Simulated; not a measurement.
**H₂S (triplet): one geometry, many settings at distance H1–H2 along a hydrogen transfer = 1.190 Å**

Aim: run H₂S (triplet) at one geometry under a spread of methods and options, and see what each costs and gives.

Computed with an electronic-structure code, Gaussian basis. Level: the settings change from run to run.

3 further runs of the same task are left out: 3 that didn't finish.

### Step 1. What is computed

The geometry derives from fragments relaxed apart (PBE0/def2-TZVP) and kept rigid, so it is no stationary point. A hydrogen atom is moved between rigid fragments.

3 atoms, charge 0, spin multiplicity 3.

Atoms are counted from 1 here; the program's logs count them from 0.

Bond lengths: H2–S3 1.558 Å.

### Step 2. CCSDT on ROHF/6-31G

in.yaml reads:

```yaml
crystal:
  periodic: [false, false, false]
  atoms:
    - {symbol: H, position_ang: [0.000000, 0.000000, -1.312667]}
    - {symbol: H, position_ang: [0.000000, 0.000000, -0.122667]}
    - {symbol: S, position_ang: [0.000000, 0.000000, 1.435333]}
basis:
  gaussian: {orbitals: 6-31G}
magnetization: {spin_polarized: false, initial_magnetization: 2}
correlation: {method: ccsdt, electrons: valence, diis_vectors: 1}
scf: {omitted_lower_state_checks: [cluster_reference]}
```

Launch:

```bash
> dft run in.yaml --threads 1 --pin off --events-out ev --progress --plain --max-ram 2393MiB
```

Output, shortened:

```text
Functional definition: HF
  name "HF"
  cite "Fock, Z. Phys. 61, 126 (1930) doi:10.1007/BF01340294"
  parent pbe
[...]
324 factors; integrals over basis functions are off by at most 6.5e-8 eV
[...]
mean field -10844.26185628 eV, -398.5192727137 hartree, gradient 1.6e-6 eV, S^2 2.000000; 6 other end points of the search recorded, 0 dependent functions left out
5 core orbitals not correlated: weight in the atoms' cores, before any rotation towards them, 1.000 or more for the frozen orbitals, at most 0.000 for the correlated occupied ones
reference -10844.26185628 eV, -398.5192727137 hartree; 5, 3 occupied and 7, 9 virtual orbitals, 324 factors
second order -1.22526970 eV of doubles, -0.11936021 eV of singles
cycle   1  -1.62830545 eV  change   -2.8e-1 eV  update   5.6e-2
[...]
cycle  23  -1.84295379 eV  change   -1.4e-7 eV  update   2.1e-7
Total energy: -10846.10481008 eV, -398.5870000164 hartree
Checks for a lower state left out: cluster_reference
```

Run time: 0.84 s. Hardware: 1 thread of Arm Neoverse V1, shared host.

From the report: correlation -1.8430 eV; T1 0.038; largest double amplitude 0.12.

### Step 3. CASCI(4,3)/6-31G

in.yaml, as its differences from that of step 2:

```diff
@@ -9,3 +9,2 @@
 magnetization: {spin_polarized: false, initial_magnetization: 2}
-correlation: {method: ccsdt, electrons: valence, diis_vectors: 1}
-scf: {omitted_lower_state_checks: [cluster_reference]}
+correlation: {active_space: {window: {electrons: 4, orbitals: 3}, fixed_orbitals: true}}
```

Launched as before.

Output:

```text
Functional definition: HF
  name "HF"
  cite "Fock, Z. Phys. 61, 126 (1930) doi:10.1007/BF01340294"
  parent pbe
  exchange = exact_x
  correlation = 0
204 factors; integrals over basis functions are off by at most 6.0e-4 eV
mean field evaluation 1: about -10843.8669 eV, gradient 6.6e0 eV
mean field evaluation 2: about -10843.8681 eV, gradient 6.6e0 eV
mean field evaluation 4: about -10844.2148 eV, gradient 1.0e0 eV
mean field evaluation 8: about -10844.2619 eV, gradient 3.9e-2 eV
mean field evaluation 16: about -10842.9333 eV, gradient 3.1e0 eV
mean field evaluation 32: about -10843.0562 eV, gradient 6.2e-1 eV
mean field -10844.26178211 eV, -398.5192699880 hartree, gradient 1.7e-6 eV, S^2 2.000000; 6 other end points of the search recorded, 0 dependent functions left out
reference -10844.26178211 eV, -398.5192699880 hartree; 10, 8 occupied and 7, 9 virtual orbitals, 204 factors
state -10844.26178211 eV, -398.5192699880 hartree
Total energy: -10844.26178211 eV, -398.5192699880 hartree
```

It took 0.12 s on 1 thread of Arm Neoverse V1, shared host.

From the report: 2 determinants; active occupations 2.00, 1.00, 1.00. With so small a space the active step adds no correlation: the energy is the mean field's.

### Step 4. CCSD(T) on UHF/6-31G

in.yaml reads:

```yaml
crystal:
  periodic: [false, false, false]
  atoms:
    - {symbol: H, position_ang: [0.000000, 0.000000, -1.312667]}
    - {symbol: H, position_ang: [0.000000, 0.000000, -0.122667]}
    - {symbol: S, position_ang: [0.000000, 0.000000, 1.435333]}
basis:
  gaussian: {orbitals: 6-31G}
magnetization: {spin_polarized: true, initial_magnetization: 2}
correlation: {method: ccsd_t, electrons: all}
accuracy: high
```

Launched as before.

Output, shortened:

```text
Functional definition: HF
  name "HF"
  cite "Fock, Z. Phys. 61, 126 (1930) doi:10.1007/BF01340294"
  parent pbe
[...]
330 factors; integrals over basis functions are off by at most 4.0e-9 eV
[...]
mean field -10844.59888695 eV, -398.5316583621 hartree, gradient 1.7e-8 eV, S^2 2.072426; 4 other end points of the search recorded, 0 dependent functions left out
determinant -10844.59888695 eV, -398.5316583621 hartree, with singles and doubles -10846.15617836 eV, -398.5888877662 hartree
determinant -10843.05359407 eV, -398.4748698964 hartree, with singles and doubles -10844.58176122 eV, -398.5310290032 hartree
reference -10844.59888695 eV, -398.5316583621 hartree; 10, 8 occupied and 7, 9 virtual orbitals, 330 factors
second order -1.12462986 eV of doubles, -0.00000000 eV of singles
cycle   1  -1.55728293 eV  change    8.5e-6 eV  update   8.8e-4
[...]
cycle  16  -1.55783797 eV  change   2.5e-10 eV  update   1.4e-9
perturbative correction -0.01714568 eV, -0.0006300921 hartree
Total energy: -10846.17387059 eV, -398.5895379435 hartree
```

It took 0.75 s on 1 thread of Arm Neoverse V1, shared host.

From the report: ⟨S²⟩ of the determinant 2.072 (pure triplet: 2.00); correlation -1.5750 eV; T1 0.013; largest double amplitude 0.11.

### Step 5. All runs side by side

Where basis and cores are those of an earlier FCI/6-31G run (-10846.1062 eV), and the state is the same kind, the miss against it is given.

```csv
level,correlated,functions,energy (eV),from FCI (meV),time
CCSDT on ROHF/6-31G,valence,17,-10846.1048,1.4,0.84 s
"CASCI(4,3)/6-31G",,17,-10844.2618,1844.4,0.12 s
CCSD(T) on UHF/6-31G,all,17,-10846.1739,,0.75 s
```

### Step 6. Results

```
quantity                        value
    runs                            3
quickest     CASCI(4,3)/6-31G, 0.12 s
 slowest  CCSDT on ROHF/6-31G, 0.84 s
```

**Reading.** Total energies in different bases, with other cores or another treatment of relativity can't be set against each other. CCSDT on ROHF/6-31G took 7 times as long as CASCI(4,3)/6-31G; the jobs differ in more than the method. Hartree-Fock, CASSCF and CASCI lack dynamic correlation by design.
